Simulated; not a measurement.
# C₂H₃Cl₃: single points with varied inputs

Aim: run C₂H₃Cl₃ under a spread of inputs, and see what each costs and gives.

Method: the settings change from run to run; program: unnamed code, Gaussian basis.

**1. The molecule**

The structure was relaxed beforehand with PBE0-D4 in a triple-zeta def2 set.

SMILES `ClCC(Cl)Cl`, 8 atoms, charge 0, spin multiplicity 1.

Atoms are counted from 1 here; the program's logs count them from 0.

Bond lengths: Cl1–C2 1.772 Å, C2–C3 1.510 Å, C2–H6 1.089 Å, C2–H7 1.089 Å, C3–Cl4 1.765 Å, C3–Cl5 1.776 Å, C3–H8 1.087 Å. Angles: Cl1–C2–C3 111.2°, Cl1–C2–H6 107.7°, Cl1–C2–H7 108.5°, C3–C2–H6 109.1°, C3–C2–H7 110.4°, H6–C2–H7 109.9°, C2–C3–Cl4 111.9°, C2–C3–Cl5 108.0°, C2–C3–H8 111.7°, Cl4–C3–Cl5 110.9°, Cl4–C3–H8 107.2°, Cl5–C3–H8 107.1°.

**2. B3LYP/aug-cc-pVDZ**

The input, in.yaml:

```yaml
crystal:
  periodic: [false, false, false]
  atoms:
    - {symbol: Cl, position_ang: [-1.676151, -1.046986, 0.874770]}
    - {symbol: C, position_ang: [-0.760203, 0.199803, 0.011567]}
    - {symbol: C, position_ang: [0.694440, -0.183744, -0.121577]}
    - {symbol: Cl, position_ang: [1.509780, -0.230195, 1.442576]}
    - {symbol: Cl, position_ang: [1.472642, 0.987944, -1.205528]}
    - {symbol: H, position_ang: [-1.194325, 0.300026, -0.982129]}
    - {symbol: H, position_ang: [-0.857602, 1.138680, 0.554106]}
    - {symbol: H, position_ang: [0.811409, -1.165528, -0.573786]}
basis:
  gaussian: {orbitals: aug-cc-pVDZ}
hamiltonian: {xc: {name: B3LYP}}
```

Run with:

```console
$ dft run in.yaml --threads 4 --pin off --events-out ev --progress --plain --max-ram 10444MiB
```

Standard output:

```text
Functional definition: B3LYP
  name "B3LYP"
  cite "Stephens, Devlin, Chabalowski & Frisch, J. Phys. Chem. 98, 11623 (1994) doi:10.1021/j100096a001"
  cite "Becke, Phys. Rev. A 38, 3098 (1988) doi:10.1103/PhysRevA.38.3098"
  cite "Lee, Yang & Parr, Phys. Rev. B 37, 785 (1988) doi:10.1103/PhysRevB.37.785"
  cite "Vosko, Wilk & Nusair, Can. J. Phys. 58, 1200 (1980) doi:10.1139/p80-159"
  parameter a0 = 0.2
  parameter ax = 0.72
  parameter ac = 0.81
  exchange = (1 - a0 - ax)*slater_x + ax*b88_x + a0*exact_x
  correlation = (1 - ac)*vwn_rpa_c + ac*lyp_c
1698 factors; their error is unknown
mean field evaluation 1: about -39687.3802 eV, gradient 4.7e1 eV
mean field evaluation 2: about -39680.0252 eV, gradient 7.0e1 eV
mean field evaluation 4: about -39692.6437 eV, gradient 3.4e0 eV
mean field evaluation 8: about -39692.8580 eV, gradient 5.0e-2 eV
mean field -39692.85801728 eV, -1458.6856273497 hartree, gradient 3.6e-5 eV, S^2 0.000000; 0 other end points of the search recorded, 0 dependent functions left out
reference -39692.85832192 eV, -1458.6856385449 hartree; 33, 33 occupied and 121, 121 virtual orbitals, 1698 factors
Total energy: -39692.85832192 eV, -1458.6856385449 hartree
```

Wall time 3.6 s (4 threads of Arm Neoverse V1, shared host); peak memory 0.39 GiB.

**3. wB97M-V/def2-mTZVP**

Options: atoms shaken by 0.15 Å, the search for lower states set to full.

The input, in.yaml:

```yaml
crystal:
  periodic: [false, false, false]
  atoms:
    - {symbol: Cl, position_ang: [-1.876347, -1.027357, 0.946971]}
    - {symbol: C, position_ang: [-0.819823, 0.312991, 0.265819]}
    - {symbol: C, position_ang: [0.712956, -0.161402, -0.382488]}
    - {symbol: Cl, position_ang: [1.717121, -0.205517, 1.656241]}
    - {symbol: Cl, position_ang: [1.456995, 0.967539, -1.346123]}
    - {symbol: H, position_ang: [-1.007457, 0.128843, -0.894993]}
    - {symbol: H, position_ang: [-0.775482, 1.167801, 0.546547]}
    - {symbol: H, position_ang: [0.597620, -1.183399, -0.873674]}
basis:
  gaussian: {orbitals: def2-mTZVP}
hamiltonian: {xc: {name: wB97M-V}}
scf: {lower_state_search: full}
output: {forces: true}
```

Launched as before.

Standard output, shortened:

```text
Functional definition: wB97M-V
  name "wB97M-V"
  cite "Mardirossian & Head-Gordon, J. Chem. Phys. 144, 214110 (2016) doi:10.1063/1.4952647"
  cite "Becke, J. Chem. Phys. 107, 8554 (1997) doi:10.1063/1.475007"
  cite "Vydrov & Van Voorhis, J. Chem. Phys. 133, 244103 (2010) doi:10.1063/1.3521275"
  # Of w^i u^j: cxij and so on, Table III.
[...]
  gx(w, u) = 1 - cx + cx01*u + cx10*w
  gss(w, u) = css00 + css04*u^4 + css10*w + css20*w^2 + css43*w^4*u^3
  gos(w, u) = cos00 + cos10*w + (cos20 + cos21*u)*w^2 + (cos60 + cos61*u)*w^6
[...]
      + integral(e_c_pw_mod_opposite_spin*gos(b97_w_opposite, b97_u_opposite)) + vv10(b, c)
1013 factors; integrals over basis functions are off by at most 1.1e-3 eV
278 factors; integrals over basis functions are off by at most 5.4e-6 eV
[...]
mean field -39685.41540147 eV, -1458.4121162633 hartree, gradient 7.1e-5 eV, S^2 0.000000; 0 other end points of the search recorded, 0 dependent functions left out
[...]
reference -39685.41544303 eV, -1458.4121177907 hartree; 33, 33 occupied and 80, 80 virtual orbitals, 1013 factors
Total energy: -39685.41544303 eV, -1458.4121177907 hartree
Atom 0 at    -1.876347    -1.027357     0.946971 Å, force     1.370300     1.467252     0.134089 eV/Å
Atom 1 at    -0.819823     0.312991     0.265819 Å, force     2.035316   -13.674437    -9.795328 eV/Å
Atom 2 at     0.712956    -0.161402    -0.382488 Å, force    -2.562332    -1.790241     5.382551 eV/Å
Atom 3 at     1.717121    -0.205517     1.656241 Å, force    -0.631308    -0.327885    -2.529875 eV/Å
Atom 4 at     1.456995     0.967539    -1.346123 Å, force     0.681833     1.112759    -0.732444 eV/Å
Atom 5 at    -1.007457     0.128843    -0.894993 Å, force    -1.543335     1.720691     2.154658 eV/Å
Atom 6 at    -0.775482     1.167801     0.546547 Å, force    -0.086577    10.277815     4.156426 eV/Å
Atom 7 at     0.597620    -1.183399    -0.873674 Å, force     0.736104     1.214046     1.229922 eV/Å
Dipole moment:    -0.304210     0.166468    -0.732830 e Å
```

Run time: 8.5 s. Hardware: 4 threads of Arm Neoverse V1, shared host; peak memory 0.34 GiB.

Largest force 16.943 eV/Å, dipole 3.89 D.

**4. PBEsol/cc-pVTZ-DK**

This run has a point charge of -1.00 e beside it, D3(BJ) with three-body dispersion, high accuracy.

The input, in.yaml:

```yaml
crystal:
  periodic: [false, false, false]
  atoms:
    - {symbol: Cl, position_ang: [-1.676151, -1.046986, 0.874770]}
    - {symbol: C, position_ang: [-0.760203, 0.199803, 0.011567]}
    - {symbol: C, position_ang: [0.694440, -0.183744, -0.121577]}
    - {symbol: Cl, position_ang: [1.509780, -0.230195, 1.442576]}
    - {symbol: Cl, position_ang: [1.472642, 0.987944, -1.205528]}
    - {symbol: H, position_ang: [-1.194325, 0.300026, -0.982129]}
    - {symbol: H, position_ang: [-0.857602, 1.138680, 0.554106]}
    - {symbol: H, position_ang: [0.811409, -1.165528, -0.573786]}
basis:
  gaussian: {orbitals: cc-pVTZ-DK, point_charges: [{charge: -1.00, position_ang: [5.385, 0.366, -0.274]}]}
hamiltonian: {xc: {name: PBEsol}, dispersion: d3bjatm}
accuracy: high
output: {forces: true}
```

Launched as before.

Standard output, shortened:

```text
Functional definition: PBEsol
  name "PBEsol"
  cite "Perdew et al., Phys. Rev. Lett. 100, 136406 (2008) doi:10.1103/PhysRevLett.100.136406"
  cite "Perdew, Burke & Ernzerhof, Phys. Rev. Lett. 77, 3865 (1996) doi:10.1103/PhysRevLett.77.3865"
  parent pbesol
[...]
3539 factors; integrals over basis functions are off by at most 3.7e-9 eV
[...]
mean field -39726.55687834 eV, -1459.9240376515 hartree, gradient 3.0e-8 eV, S^2 0.000000; 0 other end points of the search recorded, 0 dependent functions left out
[...]
reference -39726.55688140 eV, -1459.9240377639 hartree; 33, 33 occupied and 171, 171 virtual orbitals, 3539 factors
Total energy: -39726.65369360 eV, -1459.9275955467 hartree
Relativity: scalar
Atom 0 at    -1.676151    -1.046986     0.874770 Å, force    -0.273955    -0.276960     0.208006 eV/Å
Atom 1 at    -0.760203     0.199803     0.011567 Å, force     0.389303    -0.033282    -0.099137 eV/Å
Atom 2 at     0.694440    -0.183744    -0.121577 Å, force     0.044197     0.265762     0.090625 eV/Å
Atom 3 at     1.509780    -0.230195     1.442576 Å, force     0.001870    -0.015546     0.155676 eV/Å
Atom 4 at     1.472642     0.987944    -1.205528 Å, force    -0.037249     0.086769    -0.061153 eV/Å
Atom 5 at    -1.194325     0.300026    -0.982129 Å, force    -0.146397     0.027099    -0.314269 eV/Å
Atom 6 at    -0.857602     1.138680     0.554106 Å, force    -0.007150     0.287039     0.184335 eV/Å
Atom 7 at     0.811409    -1.165528    -0.573786 Å, force     0.061116    -0.332370    -0.142611 eV/Å
Dipole moment:     0.230950     0.106826    -0.268938 e Å
```

It took 15 s on 4 threads of Arm Neoverse V1, shared host; peak memory 1 GiB.

Largest force 0.442 eV/Å, dipole 1.78 D.

**5. PBE0-DH/def2-mTZVPP**

This run has atoms shaken by 0.15 Å, high accuracy.

The input, in.yaml:

```yaml
crystal:
  periodic: [false, false, false]
  atoms:
    - {symbol: Cl, position_ang: [-1.952789, -1.044298, 1.016811]}
    - {symbol: C, position_ang: [-0.621573, 0.165080, 0.159670]}
    - {symbol: C, position_ang: [0.792165, -0.132103, 0.099642]}
    - {symbol: Cl, position_ang: [1.644764, -0.092911, 1.205161]}
    - {symbol: Cl, position_ang: [1.379117, 0.825087, -1.290078]}
    - {symbol: H, position_ang: [-1.209641, 0.078055, -0.807034]}
    - {symbol: H, position_ang: [-1.045723, 1.216780, 0.518846]}
    - {symbol: H, position_ang: [0.723271, -1.300462, -0.912646]}
basis:
  gaussian: {orbitals: def2-mTZVPP}
hamiltonian: {xc: {name: PBE0-DH}}
accuracy: high
output: {forces: true}
```

Same command.

Standard output, shortened:

```text
Functional definition: PBE0-DH
  name "PBE0-DH"
  cite "Brémond & Adamo, J. Chem. Phys. 135, 024106 (2011) doi:10.1063/1.3604569"
  cite "Perdew, Burke & Ernzerhof, Phys. Rev. Lett. 77, 3865 (1996) doi:10.1103/PhysRevLett.77.3865"
[...]
2676 factors; integrals over basis functions are off by at most 7.0e-9 eV
[...]
mean field -39666.74903563 eV, -1457.7261399711 hartree, gradient 5.0e-8 eV, S^2 0.000000; 0 other end points of the search recorded, 0 dependent functions left out
17 core orbitals not correlated: weight in the atoms' cores, before any rotation towards them, 1.000 or more for the frozen orbitals, at most 0.000 for the correlated occupied ones
reference -39666.74903705 eV, -1457.7261400236 hartree; 16, 16 occupied and 101, 101 virtual orbitals, 2676 factors
second order -26.73735748 eV of doubles, -0.00000000 eV of singles
[...]
Total energy: -39670.09120674 eV, -1457.8489624941 hartree
Atom 0 at    -1.952789    -1.044298     1.016811 Å, force     2.061724     0.956370    -0.217405 eV/Å
Atom 1 at    -0.621573     0.165080     0.159670 Å, force    -6.956843     1.940756    -0.722850 eV/Å
Atom 2 at     0.792165    -0.132103     0.099642 Å, force   -10.822904    -4.540574   -17.853622 eV/Å
Atom 3 at     1.644764    -0.092911     1.205161 Å, force    11.413904    -0.110858    15.530133 eV/Å
Atom 4 at     1.379117     0.825087    -1.290078 Å, force     0.425368     1.738463    -1.193943 eV/Å
Atom 5 at    -1.209641     0.078055    -0.807034 Å, force     1.805759     0.084318     0.860603 eV/Å
Atom 6 at    -1.045723     1.216780     0.518846 Å, force     1.774560    -2.226089    -0.066001 eV/Å
Atom 7 at     0.723271    -1.300462    -0.912646 Å, force     0.298432     2.157614     3.663086 eV/Å
Dipole moment:     0.223228     0.159810    -0.016776 e Å
```

Run time: 21 s. Hardware: 4 threads of Arm Neoverse V1, shared host; peak memory 0.67 GiB.

Largest force 21.366 eV/Å, dipole 1.32 D.

**6. wB97X-V/6-31G**

This run has multiplicity 3.

The input, in.yaml:

```yaml
crystal:
  periodic: [false, false, false]
  atoms:
    - {symbol: Cl, position_ang: [-1.676151, -1.046986, 0.874770]}
    - {symbol: C, position_ang: [-0.760203, 0.199803, 0.011567]}
    - {symbol: C, position_ang: [0.694440, -0.183744, -0.121577]}
    - {symbol: Cl, position_ang: [1.509780, -0.230195, 1.442576]}
    - {symbol: Cl, position_ang: [1.472642, 0.987944, -1.205528]}
    - {symbol: H, position_ang: [-1.194325, 0.300026, -0.982129]}
    - {symbol: H, position_ang: [-0.857602, 1.138680, 0.554106]}
    - {symbol: H, position_ang: [0.811409, -1.165528, -0.573786]}
basis:
  gaussian: {orbitals: 6-31G}
magnetization: {spin_polarized: true, initial_magnetization: 2}
hamiltonian: {xc: {name: wB97X-V}}
```

Launched as before.

Standard output, shortened:

```text
Functional definition: wB97X-V
  name "wB97X-V"
  cite "Mardirossian & Head-Gordon, Phys. Chem. Chem. Phys. 16, 9904 (2014) doi:10.1039/C3CP54374A"
  cite "Becke, J. Chem. Phys. 107, 8554 (1997) doi:10.1063/1.475007"
  cite "Vydrov & Van Voorhis, J. Chem. Phys. 133, 244103 (2010) doi:10.1063/1.3521275"
[...]
      + integral(e_c_pw_opposite_spin*poly(b97_u_opposite, cos0, cos1)) + vv10(b, c)
770 factors; integrals over basis functions are off by at most 1.7e-4 eV
249 factors; integrals over basis functions are off by at most 3.1e-6 eV
[...]
mean field -39673.89656286 eV, -1457.9888067520 hartree, gradient 3.6e-6 eV, S^2 2.005579; 6 other end points of the search recorded, 0 dependent functions left out
reference -39673.89656171 eV, -1457.9888067097 hartree; 34, 32 occupied and 29, 31 virtual orbitals, 770 factors
Total energy: -39673.89656171 eV, -1457.9888067097 hartree
```

Wall time 18 s (4 threads of Arm Neoverse V1, shared host); peak memory 0.37 GiB.

⟨S²⟩ 2.006.

(Part 1 of 2 ends here.)
